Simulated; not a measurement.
Rh, first-principles data

Rh:
```xyz
1
Lattice="0.0000 1.8941 1.8941 1.8941 0.0000 1.8941 1.8941 1.8941 0.0000" Properties=species:S:1:pos:R:3 pbc="T T T"
Rh     0.0000     0.0000     0.0000
```

Space group Fm-3m (No. 225), fcc (Cu type); conventional cell a = b = c = 3.7883 Å, α = β = γ = 90.00°.

Method: DFT-r²SCAN+D4 with PAW potentials. The cell and atoms are relaxed at this level. Other levels are named where they apply.

### Cell and energy

- Volume per atom = 13.59 Å³
- Density = 12.57 g/cm³

### Electronic structure

- Electronic character: metallic (no gap)
- Density of states at the Fermi level: 1.2 states/eV per atom (mean over ±0.08 eV)

Measured values beside these (the calculation is for a static lattice, so differences also hold thermal and zero-point effects unless the basis says static lattice):

| quantity | measured | r²SCAN+D4 | basis and source |
|---|---|---|---|
| a (Å) | 3.794 | 3.788 | static lattice; 0 K; static lattice: zero-point anharmonic expansion removed; as given in Daniel Mejia-Rodriguez, S. B. Trickey, Physical review. B. (2018), arXiv:1807.09216 |

Symmetry was held in the r²SCAN+D4 relaxation. No spin polarisation was allowed. The pairwise dispersion correction was not fitted to metals. Scalar-relativistic: spin–orbit coupling is off unless named, which matters more the heavier the elements.

Potentials: the earlier of the program's two PAW sets. The files were generated under PBE; for other functionals the program regenerates the frozen cores, and for LDA and PBEsol the local potential too.
